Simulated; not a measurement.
According to HSE06 in a plane-wave PAW code, K2O in the anti-fluorite structure (Fm-3m) relaxes to a = 6.396 Å. K has 4 nearest neighbours from 2.77 Å (tetrahedral); O has 8 nearest neighbours from 2.77 Å (cubic).

It is gapped at this level: 3.09 eV (indirect). The valence maximum lies at X and the conduction minimum at Γ.

An equation-of-state fit gives a bulk modulus of 31.1 GPa. Bader charges are K +0.78, O -1.55 e.

Measured, for comparison: a (Å) 6.440 [temperature not stated; as given in Syrotyuk, Shved, Condensed Matter Physics (2015), arXiv:1510.06546] against 6.396. The calculation is for a static lattice.

The HSE06 relaxation kept the symmetry of its start. The hybrid was solved on a coarse mesh, the path and, where they were found, the r²SCAN edge points; its band edges are the extreme levels among these.

Potentials: the later of the program's two PAW sets.
